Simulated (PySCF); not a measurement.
PySCF input (BP86/def2-TZVPD):

```python
from pyscf import gto, scf, dft

mol = gto.M(
    atom='''
    C    -0.16649132    0.77560483    0.01113563
    O    -0.09158675   -0.73334912   -0.01012874
    H     0.83810554   -1.00422090   -0.01541851
    H     0.44817495    1.09642783    0.89008978
    H     0.44536144    1.12095706   -0.86045513
    ''',
    basis='def2-tzvpd',
    charge=-1,
    spin=0,
    verbose=4,
)

mf = dft.RKS(mol, xc='bp86').density_fit(auxbasis='def2-universal-jkfit')
mf.grids.level = 3
mf.conv_tol = 1e-9
mf.max_cycle = 100
mf.max_memory = 1500
mf.kernel()
if not mf.converged:
    mf = mf.newton()
    mf.kernel(mf.make_rdm1())
mf.analyze()
```

Output:

```
PySCF version 2.14.0

[INPUT] verbose = 4
[INPUT] num. atoms = 5
[INPUT] num. electrons = 18
[INPUT] charge = -1
[INPUT] spin (= nelec alpha-beta = 2S) = 0
[INPUT] symmetry False subgroup None
[INPUT] Mole.unit = angstrom
[INPUT] Symbol           X                Y                Z      unit          X                Y                Z       unit  Magmom
[INPUT]  1 C     -0.166491320000   0.775604830000   0.011135630000 AA   -0.314622996917   1.465680709590   0.021043290924 Bohr   0.0
[INPUT]  2 O     -0.091586750000  -0.733349120000  -0.010128740000 AA   -0.173073874139  -1.385828990491  -0.019140544587 Bohr   0.0
[INPUT]  3 H      0.838105540000  -1.004220900000  -0.015418510000 AA    1.583789934081  -1.897702469564  -0.029136761149 Bohr   0.0
[INPUT]  4 H      0.448174950000   1.096427830000   0.890089780000 AA    0.846927911391   2.071948314051   1.682025910474 Bohr   0.0
[INPUT]  5 H      0.445361440000   1.120957060000  -0.860455130000 AA    0.841611148042   2.118301840798  -1.626024538177 Bohr   0.0

nuclear repulsion = 33.1802848893673
number of shells = 42
number of NR pGTOs = 140
number of NR cGTOs = 104
basis = def2-tzvpd
ecp = {}

******** <class 'pyscf.df.df_jk.DFRKS'> ********
method = DFRKS
initial guess = minao
damping factor = 0
level_shift factor = 0
DIIS = <class 'pyscf.scf.diis.CDIIS'>
diis_start_cycle = 1
diis_space = 8
diis_damp = 0
SCF conv_tol = 1e-09
SCF conv_tol_grad = None
SCF max_cycles = 100
direct_scf = False
XC library pyscf.dft.libxc version 7.1.2
    S. Lehtola, C. Steigemann, M. J. T. Oliveira, and M. A. L. Marques,  SoftwareX 7, 1–5 (2018)
XC functionals = bp86
    A. D. Becke,  Phys. Rev. A 38, 3098 (1988)
    J. P. Perdew,  Phys. Rev. B 33, 8822 (1986)
    J. P. Perdew,  Phys. Rev. B 34, 7406–7406 (1986)
radial grids:
    Treutler-Ahlrichs [JCP 102, 346 (1995); DOI:10.1063/1.469408] (M4) radial grids

becke partition: Becke, JCP 88, 2547 (1988); DOI:10.1063/1.454033
pruning grids: <function nwchem_prune>
grids dens level: 3
symmetrized grids: False
atomic radii adjust function: <function treutler_atomic_radii_adjust>
small_rho_cutoff = 0
Set gradient conv threshold to 3.16228e-05
Initial guess from minao.
tot grids = 57624
init E= -115.017178169822
  HOMO = -0.231422760321021  LUMO = -0.0359337504278479  gap/eV = 5.31953
cycle= 1 E= -114.907624855449  delta_E= 0.11  |g|= 0.877  |ddm|= 1.61
  HOMO = 0.203384367337488  LUMO = 0.219751035049734  gap/eV = 0.44536
cycle= 2 E= -112.616456819133  delta_E= 2.29  |g|= 2.81  |ddm|=  121
  HOMO = 0.0554991865481043  LUMO = 0.147520090965322  gap/eV = 2.50402
cycle= 3 E= -115.095089703119  delta_E= -2.48  |g|= 0.115  |ddm|=  120
  HOMO = 0.115059957782279  LUMO = 0.153044616558208  gap/eV = 1.03362
cycle= 4 E= -115.093266997237  delta_E= 0.00182  |g|= 0.16  |ddm|= 6.25
  HOMO = 0.0950162481274823  LUMO = 0.150660931045287  gap/eV = 1.51417
cycle= 5 E= -115.099877605989  delta_E= -0.00661  |g|= 0.0528  |ddm|=  3.1
  HOMO = 0.0960552063988835  LUMO = 0.149257969538255  gap/eV = 1.44772
cycle= 6 E= -115.100364366818  delta_E= -0.000487  |g|= 0.0112  |ddm|= 0.549
  HOMO = 0.0941408312287351  LUMO = 0.14834943121437  gap/eV = 1.47509
cycle= 7 E= -115.100397389455  delta_E= -3.3e-05  |g|= 0.00209  |ddm|= 0.139
  HOMO = 0.0938733040836723  LUMO = 0.148264957391564  gap/eV = 1.48007
cycle= 8 E= -115.100398340609  delta_E= -9.51e-07  |g|= 0.000523  |ddm|= 0.0157
  HOMO = 0.0937781225635774  LUMO = 0.148245710931228  gap/eV = 1.48214
cycle= 9 E= -115.100398426913  delta_E= -8.63e-08  |g|= 9.75e-05  |ddm|= 0.00763
  HOMO = 0.0937649463151793  LUMO = 0.148250003978077  gap/eV = 1.48261
cycle= 10 E= -115.100398429992  delta_E= -3.08e-09  |g|= 1.53e-05  |ddm|= 0.00147
  HOMO = 0.0937657619366306  LUMO = 0.148252183737998  gap/eV = 1.48265
cycle= 11 E= -115.100398430059  delta_E= -6.67e-11  |g|= 2.29e-06  |ddm|= 0.00038
  HOMO = 0.0937669041322273  LUMO = 0.14825286880701  gap/eV = 1.48264
Extra cycle  E= -115.100398430056  delta_E= 3.13e-12  |g|= 4.44e-06  |ddm|= 0.000215
converged SCF energy = -115.100398430056
**** SCF Summaries ****
Total Energy =                        -115.100398430056018
Nuclear Repulsion Energy =              33.180284889367286
One-electron Energy =                 -226.626055035777341
Two-electron Energy =                   78.345371716354052
Two-electron Coulomb Energy =           93.598850936171829
DFT Exchange-Correlation Energy =      -15.253479219817775
HOMO-LUMO gap [eV] =                     1.482638617437587
**** MO energy ****
MO #1   energy= -18.5397188515968  occ= 2
MO #2   energy= -9.65531611097608  occ= 2
MO #3   energy= -0.677381712503458 occ= 2
MO #4   energy= -0.326674314006457 occ= 2
MO #5   energy= -0.201004044287149 occ= 2
MO #6   energy= -0.116441410860531 occ= 2
MO #7   energy= -0.0806823932569749 occ= 2
MO #8   energy= 0.00405710675117632 occ= 2
MO #9   energy= 0.0937669041322273 occ= 2
MO #10  energy= 0.14825286880701   occ= 0
MO #11  energy= 0.187405872652957  occ= 0
MO #12  energy= 0.204955069951368  occ= 0
MO #13  energy= 0.210603248942675  occ= 0
MO #14  energy= 0.247581095302817  occ= 0
MO #15  energy= 0.265719459732668  occ= 0
MO #16  energy= 0.281920157610414  occ= 0
MO #17  energy= 0.303533494169358  occ= 0
MO #18  energy= 0.326050381563594  occ= 0
MO #19  energy= 0.352809920980133  occ= 0
MO #20  energy= 0.36852925346442   occ= 0
MO #21  energy= 0.391271048411296  occ= 0
MO #22  energy= 0.400143004635685  occ= 0
MO #23  energy= 0.408870050197521  occ= 0
MO #24  energy= 0.420693197174257  occ= 0
MO #25  energy= 0.430993429007085  occ= 0
MO #26  energy= 0.451438971659846  occ= 0
MO #27  energy= 0.454888851035962  occ= 0
MO #28  energy= 0.469357050276105  occ= 0
MO #29  energy= 0.470836074513529  occ= 0
MO #30  energy= 0.506868787910156  occ= 0
MO #31  energy= 0.508951359653173  occ= 0
MO #32  energy= 0.515324793310847  occ= 0
MO #33  energy= 0.588510396621498  occ= 0
MO #34  energy= 0.645710128976172  occ= 0
MO #35  energy= 0.659090703150794  occ= 0
MO #36  energy= 0.674395601694109  occ= 0
MO #37  energy= 0.694482218779832  occ= 0
MO #38  energy= 0.69843182489438   occ= 0
MO #39  energy= 0.710039915121417  occ= 0
MO #40  energy= 0.734137348948767  occ= 0
MO #41  energy= 0.816977185623728  occ= 0
MO #42  energy= 0.861247319031721  occ= 0
MO #43  energy= 0.870688614711239  occ= 0
MO #44  energy= 0.905967252186507  occ= 0
MO #45  energy= 0.961450057950098  occ= 0
MO #46  energy= 0.963316754954616  occ= 0
MO #47  energy= 1.06316204843091   occ= 0
MO #48  energy= 1.10107654061727   occ= 0
MO #49  energy= 1.16896463755484   occ= 0
MO #50  energy= 1.23900015573631   occ= 0
MO #51  energy= 1.26532232061185   occ= 0
MO #52  energy= 1.27864796325186   occ= 0
MO #53  energy= 1.35622245150703   occ= 0
MO #54  energy= 1.75686472354387   occ= 0
MO #55  energy= 1.76388225619694   occ= 0
MO #56  energy= 1.80182652298672   occ= 0
MO #57  energy= 1.81436257876829   occ= 0
MO #58  energy= 1.84722761668213   occ= 0
MO #59  energy= 1.87525323023841   occ= 0
MO #60  energy= 1.94596602020124   occ= 0
MO #61  energy= 2.05597351552135   occ= 0
MO #62  energy= 2.08902047179481   occ= 0
MO #63  energy= 2.21261021040014   occ= 0
MO #64  energy= 2.24203559574393   occ= 0
MO #65  energy= 2.3375773517397    occ= 0
MO #66  energy= 2.36112053996554   occ= 0
MO #67  energy= 2.3765907638906    occ= 0
MO #68  energy= 2.4934957216792    occ= 0
MO #69  energy= 2.63446338830052   occ= 0
MO #70  energy= 2.64252092413205   occ= 0
MO #71  energy= 2.69662977657425   occ= 0
MO #72  energy= 2.78556099721413   occ= 0
MO #73  energy= 2.8986086480215    occ= 0
MO #74  energy= 2.93843897626038   occ= 0
MO #75  energy= 3.02169889703038   occ= 0
MO #76  energy= 3.05937231122796   occ= 0
MO #77  energy= 3.16759853061101   occ= 0
MO #78  energy= 3.23707408735856   occ= 0
MO #79  energy= 3.32881467043031   occ= 0
MO #80  energy= 3.33480759313513   occ= 0
MO #81  energy= 3.4473915103371    occ= 0
MO #82  energy= 3.46693654901476   occ= 0
MO #83  energy= 3.54944788329895   occ= 0
MO #84  energy= 3.6269009101408    occ= 0
MO #85  energy= 3.72270279669533   occ= 0
MO #86  energy= 3.8156378946707    occ= 0
MO #87  energy= 4.05462911197224   occ= 0
MO #88  energy= 4.41327237907718   occ= 0
MO #89  energy= 4.41916185362593   occ= 0
MO #90  energy= 4.6874394689598    occ= 0
MO #91  energy= 5.35197558008839   occ= 0
MO #92  energy= 5.42204322331802   occ= 0
MO #93  energy= 5.56774595362438   occ= 0
MO #94  energy= 5.75392612628894   occ= 0
MO #95  energy= 5.81414369141204   occ= 0
MO #96  energy= 5.91118704082227   occ= 0
MO #97  energy= 6.35538393727926   occ= 0
MO #98  energy= 6.61993218837362   occ= 0
MO #99  energy= 6.74091054977542   occ= 0
MO #100 energy= 6.78300797818891   occ= 0
MO #101 energy= 7.15445528819193   occ= 0
MO #102 energy= 7.31087892871537   occ= 0
MO #103 energy= 22.0582530068461   occ= 0
MO #104 energy= 43.6508852919116   occ= 0
 ** Mulliken pop on meta-lowdin orthogonal AOs  **
 ** Mulliken pop  **
pop of  0 C 1s            1.99987
pop of  0 C 2s            1.28439
pop of  0 C 3s            0.01123
pop of  0 C 4s            0.00366
pop of  0 C 5s            0.00341
pop of  0 C 6s            0.00217
pop of  0 C 2px           1.50791
pop of  0 C 2py           0.70185
pop of  0 C 2pz           1.02197
pop of  0 C 3px           0.03045
pop of  0 C 3py           0.00619
pop of  0 C 3pz           0.00148
pop of  0 C 4px           0.00992
pop of  0 C 4py           0.00099
pop of  0 C 4pz           0.00116
pop of  0 C 3dxy          0.00270
pop of  0 C 3dyz          0.00312
pop of  0 C 3dz^2         0.00133
pop of  0 C 3dxz          0.00233
pop of  0 C 3dx2-y2       0.00249
pop of  0 C 4dxy          0.00296
pop of  0 C 4dyz          0.00104
pop of  0 C 4dz^2         0.00018
pop of  0 C 4dxz          0.00010
pop of  0 C 4dx2-y2       0.00028
pop of  0 C 5dxy          0.00622
pop of  0 C 5dyz          0.00299
pop of  0 C 5dz^2         0.00078
pop of  0 C 5dxz          0.00022
pop of  0 C 5dx2-y2       0.00041
pop of  0 C 4f-3          0.00027
pop of  0 C 4f-2          0.00000
pop of  0 C 4f-1          0.00031
pop of  0 C 4f+0          0.00001
pop of  0 C 4f+1          0.00041
pop of  0 C 4f+2          0.00002
pop of  0 C 4f+3          0.00003
pop of  1 O 1s            1.99994
pop of  1 O 2s            1.68094
pop of  1 O 3s            0.00541
pop of  1 O 4s            0.00115
pop of  1 O 5s            0.00190
pop of  1 O 6s            0.00107
pop of  1 O 2px           1.49209
pop of  1 O 2py           1.43245
pop of  1 O 2pz           1.94376
pop of  1 O 3px           0.00774
pop of  1 O 3py           0.00467
pop of  1 O 3pz           0.01017
pop of  1 O 4px           0.00552
pop of  1 O 4py           0.00006
pop of  1 O 4pz           0.00004
pop of  1 O 5px           0.00648
pop of  1 O 5py           0.00052
pop of  1 O 5pz           0.00063
pop of  1 O 3dxy          0.00258
pop of  1 O 3dyz          0.00024
pop of  1 O 3dz^2         0.00231
pop of  1 O 3dxz          0.00223
pop of  1 O 3dx2-y2       0.00346
pop of  1 O 4dxy          0.00167
pop of  1 O 4dyz          0.00038
pop of  1 O 4dz^2         0.00035
pop of  1 O 4dxz          0.00072
pop of  1 O 4dx2-y2       0.00029
pop of  1 O 5dxy          0.00361
pop of  1 O 5dyz          0.00095
pop of  1 O 5dz^2         0.00014
pop of  1 O 5dxz          0.00025
pop of  1 O 5dx2-y2       0.00035
pop of  1 O 4f-3          0.00023
pop of  1 O 4f-2          0.00003
pop of  1 O 4f-1          0.00009
pop of  1 O 4f+0          0.00011
pop of  1 O 4f+1          0.00021
pop of  1 O 4f+2          0.00000
pop of  1 O 4f+3          0.00010
pop of  2 H 1s            0.70562
pop of  2 H 2s            0.00614
pop of  2 H 3s            0.00486
pop of  2 H 2px           0.00198
pop of  2 H 2py           0.00431
pop of  2 H 2pz           0.00694
pop of  2 H 3px           0.00102
pop of  2 H 3py           0.00298
pop of  2 H 3pz           0.00149
pop of  3 H 1s            0.97614
pop of  3 H 2s            0.00249
pop of  3 H 3s            0.00155
pop of  3 H 2px           0.01511
pop of  3 H 2py           0.00091
pop of  3 H 2pz           0.00026
pop of  3 H 3px           0.01905
pop of  3 H 3py           0.00111
pop of  3 H 3pz           0.00088
pop of  4 H 1s            0.97614
pop of  4 H 2s            0.00249
pop of  4 H 3s            0.00155
pop of  4 H 2px           0.01511
pop of  4 H 2py           0.00093
pop of  4 H 2pz           0.00024
pop of  4 H 3px           0.01904
pop of  4 H 3py           0.00112
pop of  4 H 3pz           0.00088
 ** Mulliken atomic charges  **
charge of    0C =     -0.61484
charge of    1O =     -0.61485
charge of    2H =      0.26466
charge of    3H =     -0.01749
charge of    4H =     -0.01749

WARN: System has nonzero charge -1; the dipole moment is origin-dependent.
Location of origin: [0. 0. 0.]

Dipole moment(X, Y, Z, Debye):  3.20064, -2.59129, -0.04145
```
